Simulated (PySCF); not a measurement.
# CClF (SMILES F[C]Cl) at USVWN5/STO-6G

Aim: the energy change on altering one bond length of CClF at USVWN5/STO-6G, from 2 runs. The job is set up through a Python script.

Program for the calculation: PySCF 2.14.0.

18 further runs of the same task are left out: 6 that didn't finish, 12 set aside as unsound or not needed.

## Step 1: The molecule

CClF has 3 atoms, charge 0, and is taken as a triplet. SMILES: `F[C]Cl`. Geometry: relaxed at GFN2-xTB.

Bond lengths: F1–C2 1.332 Å, C2–Cl3 1.644 Å. Angles: F1–C2–Cl3 123.8°.

## Step 2: A single-point energy at USVWN5/STO-6G

job.py reads:

```python
from pyscf import gto, dft

mol = gto.M(
    atom='F -0.998630 0.639490 -0.473520; C -0.216580 -0.392190 -0.160770; Cl 1.215200 -0.247300 0.634290',
    verbose=3,
    max_memory=1860,
    charge=0,
    spin=2,
    basis='sto-6g',
)

mf = dft.UKS(mol)
mf.xc = 'svwn'
mf.conv_tol = 1e-10
mf.grids.level = 5
mf.kernel()
if not mf.converged:
    mf = mf.newton().run(mf.mo_coeff, mf.mo_occ)

e_tot = mf.e_tot
print('E(%s) = %.9f' % ('SVWN5', e_tot))
```

Started as:

```console
OMP_NUM_THREADS=1 python job.py
```

Standard output:

```text
WARN: HOMO -0.0834339754622871 >= LUMO -0.197480161978736

WARN: HOMO -0.0658351835049883 >= LUMO -0.0813734103697472

WARN: HOMO -0.0544854149092389 >= LUMO -0.063390415349991

WARN: HOMO -0.0430768448749421 >= LUMO -0.0552096782877227

WARN: HOMO -0.0467493306238746 >= LUMO -0.0584628975811707

WARN: HOMO -0.0468977382674443 >= LUMO -0.0582116281630412

WARN: HOMO -0.0469074850339574 >= LUMO -0.0581887764243385

WARN: HOMO -0.0469067433501804 >= LUMO -0.0581907501487573

WARN: HOMO -0.0469065791953394 >= LUMO -0.0581906426318109

converged SCF energy = -593.231811253031  <S^2> = 2.0019359  2S+1 = 3.0012903
E(SVWN5) = -593.231811253
```

Wall time 2.5 s (1 thread of Arm Neoverse V1, shared host); peak memory 0.14 GiB.

## Step 3: The distorted shape at the same level

run.py reads:

```python
from pyscf import gto, dft

mol = gto.M(
    atom=[
    ('F', (-1.389626, 1.155292, -0.629883)),
    ('C', (-0.216580, -0.392190, -0.160770)),
    ('Cl', (1.215200, -0.247300, 0.634290)),
],
    charge=0,
    verbose=4,
    spin=2,
    max_memory=1860,
    basis='sto-6g',
)

mf = dft.UKS(mol)
mf.xc = 'svwn'
mf.grids.level = 5
mf.conv_tol = 1e-10
mf.kernel()
if not mf.converged:
    mf = mf.newton().run(mf.mo_coeff, mf.mo_occ)

e_tot = mf.e_tot
print('Final energy', e_tot)
```

Started as:

```console
OMP_NUM_THREADS=1 python run.py
```

Standard output:

```text
PySCF version 2.14.0

[INPUT] num. atoms = 3
[INPUT] num. electrons = 32
[INPUT] charge = 0
[INPUT] spin (= nelec alpha-beta = 2S) = 2
[INPUT] symmetry False subgroup None
[INPUT] Mole.unit = angstrom
[INPUT] Symbol           X                Y                Z      unit          X                Y                Z       unit  Magmom
[INPUT]  1 F     -1.389626000000   1.155292000000  -0.629883000000 AA   -2.626012555575   2.183185473901  -1.190306360519 Bohr   0.0
[INPUT]  2 C     -0.216580000000  -0.392190000000  -0.160770000000 AA   -0.409276884058  -0.741131688793  -0.303811269046 Bohr   0.0
[INPUT]  3 Cl     1.215200000000  -0.247300000000   0.634290000000 AA    2.296395186571  -0.467329270605   1.198634383550 Bohr   0.0

nuclear repulsion = 72.2999900850037
number of shells = 11
number of NR pGTOs = 114
number of NR cGTOs = 19
basis = sto-6g
ecp = {}

******** <class 'pyscf.dft.uks.UKS'> ********
method = UKS
initial guess = minao
damping factor = 0
level_shift factor = 0
DIIS = <class 'pyscf.scf.diis.CDIIS'>
diis_start_cycle = 1
diis_space = 8
diis_damp = 0
SCF conv_tol = 1e-10
SCF conv_tol_grad = None
SCF max_cycles = 50
direct_scf = True
direct_scf_tol = 1e-13
number electrons alpha = 17  beta = 15
XC library pyscf.dft.libxc version 7.0.0
    S. Lehtola, C. Steigemann, M. J.T. Oliveira, and M. A.L. Marques.,  SoftwareX 7, 1–5 (2018)
XC functionals = svwn
    P. A. M. Dirac.,  Math. Proc. Cambridge Philos. Soc. 26, 376 (1930)
    F. Bloch.,  Z. Phys. 57, 545 (1929)
    S. H. Vosko, L. Wilk, and M. Nusair.,  Can. J. Phys. 58, 1200 (1980)
radial grids:
    Treutler-Ahlrichs [JCP 102, 346 (1995); DOI:10.1063/1.469408] (M4) radial grids

[... 12 lines left out ...]
[... the frontier-level lines of each cycle are left out ...]
[... 5 lines left out ...]
[... 5 lines left out ...]
[... 5 lines left out ...]
[... 5 lines left out ...]
[... 9 lines left out ...]
[... 21 lines left out ...]
[... 5 lines left out ...]
[... 5 lines left out ...]
[... 5 lines left out ...]

cycle= 15 E= -593.097011483139  delta_E= -0.00399  |g|= 0.00653  |ddm|= 0.175


cycle= 16 E= -593.097046824517  delta_E= -3.53e-05  |g|= 0.0043  |ddm|= 0.0115


cycle= 17 E= -593.09706597402  delta_E= -1.91e-05  |g|= 0.000499  |ddm|= 0.0117


cycle= 18 E= -593.097066536722  delta_E= -5.63e-07  |g|= 0.000114  |ddm|= 0.00309


cycle= 19 E= -593.097066557488  delta_E= -2.08e-08  |g|= 9.82e-06  |ddm|= 0.000482


cycle= 20 E= -593.097066557563  delta_E= -7.48e-11  |g|= 1.04e-05  |ddm|= 6.76e-05


cycle= 21 E= -593.097066557674  delta_E= -1.12e-10  |g|= 2.83e-06  |ddm|= 3.97e-05


cycle= 22 E= -593.097066557683  delta_E= -8.53e-12  |g|= 7.3e-07  |ddm|= 1.08e-05


Extra cycle  E= -593.097066557643  delta_E= 4e-11  |g|= 6.42e-06  |ddm|= 1.68e-05
converged SCF energy = -593.097066557643  <S^2> = 2.0158714  2S+1 = 3.0105623
Final energy -593.0970665576428
```

Run time: 4.5 s. Hardware: 1 thread of Arm Neoverse V1, shared host; peak memory 0.14 GiB.

## Step 4: What came out

Level: USVWN5/STO-6G.

| quantity | value |
| --- | --- |
| first shape: total energy | -593.23181 Eh |
| first shape: dipole moment | 0.89 D |
| first shape: HOMO energy (highest over α and β) | -1.28 eV |
| first shape: ⟨S²⟩ | 2.002 |
| distorted shape: total energy | -593.09707 Eh |
| distorted shape: dipole moment | 0.26 D |
| distorted shape: HOMO energy (highest over α and β) | -2.18 eV |
| distorted shape: ⟨S²⟩ | 2.016 |
| energy change with the F1–C2 bond stretched from 1.332 to 1.998 Å | 3.667 eV |

In words: With the F1–C2 bond stretched from 1.332 to 1.998 Å the energy rises by 3.67 eV (85 kcal/mol). The first shape isn't relaxed at this level, so the change isn't measured from a minimum. The minimal basis adds a large error of its own.
